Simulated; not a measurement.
# H₂F (doublet): one geometry, many settings at distance H1–H2 along a hydrogen transfer = 1.026 Å

Aim: run H₂F (doublet) at one geometry under a spread of methods and options, and see what each costs and gives.

Computed with an electronic-structure code, Gaussian basis. Level: the settings change from run to run.

4 further runs of the same task are left out: 4 that didn't finish.

## 1. The geometry

The geometry derives from fragments relaxed apart (PBE0/def2-TZVP) and kept rigid, so it is no stationary point. A hydrogen atom is moved between rigid fragments.

3 atoms, charge 0, spin multiplicity 2.

Atoms are counted from 1 here; the program's logs count them from 0.

Bond lengths: H2–F3 1.110 Å.

Coordinates:

```xyz
3

H     0.0000    0.0000   -1.0540
H     0.0000    0.0000   -0.0280
F     0.0000    0.0000    1.0820
```

## 2. CASSCF(1,8)/6-31G

File in.yaml:

```yaml
crystal:
  periodic: [false, false, false]
  atoms:
    - {symbol: H, position_ang: [0.000000, 0.000000, -1.054000]}
    - {symbol: H, position_ang: [0.000000, 0.000000, -0.028000]}
    - {symbol: F, position_ang: [0.000000, 0.000000, 1.082000]}
basis:
  gaussian: {orbitals: 6-31G}
magnetization: {spin_polarized: false, initial_magnetization: 1}
hamiltonian: {pseudopotentials: {relativity: scalar}}
correlation: {active_space: {window: {electrons: 1, orbitals: 8}, states: [{multiplicity: 2, weights: [0.5, 0.5]}]}}
```

On the command line:

```sh
$ dft run in.yaml --threads 1 --pin off --events-out ev --progress --plain --max-ram 2393MiB
```

Log:

```text
Functional definition: HF
  name "HF"
  cite "Fock, Z. Phys. 61, 126 (1930) doi:10.1007/BF01340294"
  parent pbe
  exchange = exact_x
  correlation = 0
210 factors; integrals over basis functions are off by at most 2.2e-8 eV
mean field evaluation 1: about -2733.6753 eV, gradient 2.3e1 eV
mean field evaluation 2: about -2733.6769 eV, gradient 2.3e1 eV
mean field evaluation 4: about -2735.1675 eV, gradient 1.8e0 eV
mean field evaluation 8: about -2735.2135 eV, gradient 1.2e-1 eV
mean field -2735.21378278 eV, -100.5172525226 hartree, gradient 1.8e-6 eV, S^2 0.750000; 0 other end points of the search recorded, 0 dependent functions left out
reference -2735.21378278 eV, -100.5172525226 hartree; 6, 5 occupied and 7, 8 virtual orbitals, 210 factors
state -2735.12202430 eV, -100.5138804606 hartree
state -2721.63459142 eV, -100.0182264446 hartree
Total energy: -2728.37830786 eV, -100.2660534526 hartree
Relativity: scalar
```

It took 0.09 s on 1 thread of Arm Neoverse V1, shared host.

From the report: 8 determinants; active occupations (of the averaged states) 0.50, 0.50, 0.00, 0.00, 0.00, 0.00, 0.00, 0.00.

## 3. CASSCF(1,2)/6-31G

File in.yaml:

```yaml
crystal:
  periodic: [false, false, false]
  atoms:
    - {symbol: H, position_ang: [0.000000, 0.000000, -1.054000]}
    - {symbol: H, position_ang: [0.000000, 0.000000, -0.028000]}
    - {symbol: F, position_ang: [0.000000, 0.000000, 1.082000]}
basis:
  gaussian: {orbitals: 6-31G}
magnetization: {spin_polarized: false, initial_magnetization: 1}
correlation: {active_space: {window: {electrons: 1, orbitals: 2}, states: [{multiplicity: 2, weights: [0.5, 0.5]}]}}
```

Launched as before.

Log:

```text
Functional definition: HF
  name "HF"
  cite "Fock, Z. Phys. 61, 126 (1930) doi:10.1007/BF01340294"
  parent pbe
  exchange = exact_x
  correlation = 0
210 factors; integrals over basis functions are off by at most 2.1e-8 eV
mean field evaluation 1: about -2731.4704 eV, gradient 2.3e1 eV
mean field evaluation 2: about -2731.4719 eV, gradient 2.3e1 eV
mean field evaluation 4: about -2732.9611 eV, gradient 1.8e0 eV
mean field evaluation 8: about -2733.0071 eV, gradient 1.2e-1 eV
mean field -2733.00730986 eV, -100.4361661384 hartree, gradient 1.8e-6 eV, S^2 0.750000; 0 other end points of the search recorded, 0 dependent functions left out
reference -2733.00730986 eV, -100.4361661384 hartree; 6, 5 occupied and 7, 8 virtual orbitals, 210 factors
state -2732.91500404 eV, -100.4327739623 hartree
state -2719.41766184 eV, -99.9367557851 hartree
Total energy: -2726.16633294 eV, -100.1847648737 hartree
```

Wall time 0.09 s (1 thread of Arm Neoverse V1, shared host).

From the report: 2 determinants; active occupations (of the averaged states) 0.50, 0.50.

## 4. HF/STO-3G

File in.yaml:

```yaml
crystal:
  periodic: [false, false, false]
  atoms:
    - {symbol: H, position_ang: [0.000000, 0.000000, -1.054000]}
    - {symbol: H, position_ang: [0.000000, 0.000000, -0.028000]}
    - {symbol: F, position_ang: [0.000000, 0.000000, 1.082000]}
basis:
  gaussian: {orbitals: STO-3G}
magnetization: {spin_polarized: false, initial_magnetization: 1}
hamiltonian: {xc: hf}
output: {forces: true, orbitals: {seedname: orbitals}}
```

Same command.

Log (excerpt; [...] marks lines left out):

```text
Functional definition: HF
  name "HF"
  cite "Fock, Z. Phys. 61, 126 (1930) doi:10.1007/BF01340294"
  parent pbe
[...]
89 factors; integrals over basis functions are off by at most 6.0e-6 eV
[...]
mean field -2694.13630391 eV, -99.0076830175 hartree, gradient 2.0e-5 eV, S^2 0.750000; 2 other end points of the search recorded, 0 dependent functions left out
[...]
reference -2694.13630391 eV, -99.0076830175 hartree; 6, 5 occupied and 1, 2 virtual orbitals, 89 factors
Total energy: -2694.13630391 eV, -99.0076830175 hartree
Atom 0 at     0.000000     0.000000    -1.054000 Å, force     0.000000    -0.000000     2.011811 eV/Å
Atom 1 at     0.000000     0.000000    -0.028000 Å, force     0.000000    -0.000000    -0.347859 eV/Å
Atom 2 at     0.000000     0.000000     1.082000 Å, force    -0.000000     0.000000    -1.663951 eV/Å
Dipole moment:    -0.000000     0.000000    -0.170857 e Å
```

It took 0.06 s on 1 thread of Arm Neoverse V1, shared host.

## 5. MRCISD+Q(relaxed)(7,6)/def2-mTZVP

in.yaml: that of step 4 with these lines changed.

```diff
@@ -7,5 +7,4 @@
 basis:
-  gaussian: {orbitals: STO-3G}
+  gaussian: {orbitals: def2-mTZVP}
 magnetization: {spin_polarized: false, initial_magnetization: 1}
-hamiltonian: {xc: hf}
-output: {forces: true, orbitals: {seedname: orbitals}}
+correlation: {method: fic_mrcisd_q_relaxed, electrons: outside_noble_gas, active_space: {window: {electrons: 7, orbitals: 6}, states: [{multiplicity: 2, weights: [1, 1, 0.5, 1]}, {multiplicity: 4, weights: [1]}]}}
```

Launched as before.

Log (excerpt; [...] marks lines left out):

```text
Functional definition: HF
  name "HF"
  cite "Fock, Z. Phys. 61, 126 (1930) doi:10.1007/BF01340294"
  parent pbe
[...]
354 factors; integrals over basis functions are off by at most 2.4e-7 eV
[...]
mean field -2734.84460610 eV, -100.5036855300 hartree, gradient 6.4e-6 eV, S^2 0.750000; 0 other end points of the search recorded, 0 dependent functions left out
reference -2734.84460610 eV, -100.5036855300 hartree; 6, 5 occupied and 19, 20 virtual orbitals, 354 factors
state -2735.83055596 eV, -100.5399185191 hartree
state -2733.01554456 eV, -100.4364687582 hartree
state -2732.70720829 eV, -100.4251376092 hartree
state -2729.26355261 eV, -100.2985855972 hartree
contracted CI cycle   1: correlation -0.00000000 eV, -0.0000000000 hartree, residual 2.71e1 eV
contracted CI cycle   2: correlation -4.70154902 eV, -0.1727787396 hartree, residual 6.13e0 eV
[...]
contracted CI cycle   3: correlation -4.62799086 eV, -0.1700755272 hartree, residual 1.65e0 eV
contracted CI cycle   4: correlation -4.65633373 eV, -0.1711171085 hartree, residual 6.86e-1 eV
contracted CI cycle   5: correlation -4.66141723 eV, -0.1713039236 hartree, residual 2.56e-1 eV
contracted CI cycle   6: correlation -4.66204310 eV, -0.1713269238 hartree, residual 1.03e-1 eV
contracted CI cycle   7: correlation -4.66217283 eV, -0.1713316912 hartree, residual 4.09e-2 eV
contracted CI cycle   8: correlation -4.66219552 eV, -0.1713325251 hartree, residual 1.81e-2 eV
contracted CI cycle   9: correlation -4.66219893 eV, -0.1713326505 hartree, residual 6.82e-3 eV
contracted CI cycle  10: correlation -4.66219936 eV, -0.1713326665 hartree, residual 2.34e-3 eV
contracted CI cycle  11: correlation -4.66219942 eV, -0.1713326684 hartree, residual 7.40e-4 eV
state -2724.66325029 eV, -100.1295276049 hartree; corrected -2729.69137091 eV, -100.3143076296 hartree
Total energy: -2735.83327149 eV, -100.5400183128 hartree
```

Wall time 4.4 s (1 thread of Arm Neoverse V1, shared host).

From the report: 150 determinants; active occupations (of the averaged states) 1.88, 1.77, 1.56, 1.49, 0.29, 0.01.

## 6. All runs side by side

```tsv
level	correlated	functions	energy (eV)	time
CASSCF(1,8)/6-31G (mean of several states, relativity set)		13	-2728.3783	0.09 s
CASSCF(1,2)/6-31G (mean of several states)		13	-2726.1663	0.09 s
HF/STO-3G		7	-2694.1363	0.06 s
MRCISD+Q(relaxed)(7,6)/def2-mTZVP (mean of several states)	outside noble gas	25	-2735.8333	4.4 s
```

## 7. What came out

| quantity | value |
| --- | --- |
| runs | 4 |
| quickest | HF/STO-3G, 0.06 s |
| slowest | MRCISD+Q(relaxed)(7,6)/def2-mTZVP (mean of several states), 4.4 s |

Total energies in different bases, with other cores or another treatment of relativity can't be set against each other. MRCISD+Q(relaxed)(7,6)/def2-mTZVP (mean of several states) took 73 times as long as HF/STO-3G; the jobs differ in more than the method.
